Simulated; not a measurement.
In the unnamed program at the LDA level (PAW), Rb in the bcc (W type) structure (Im-3m) relaxes to a = 5.371 Å.

Electronic character: metallic (no gap).

Measured, for comparison: a (Å) 5.576 [static lattice; 0 K; as given in Gábor I. Csonka, John P. Perdew, Adrienn Ruzsinszky et al., Physical Review B (2009), arXiv:0903.4037] against 5.371. The calculation is for a static lattice.

Symmetry was held in the LDA relaxation. Scalar-relativistic: spin–orbit coupling is off unless named, which matters more the heavier the elements.

Potentials: the earlier of the program's two PAW sets. The files were generated under PBE; for other functionals the program regenerates the frozen cores, and for LDA and PBEsol the local potential too.
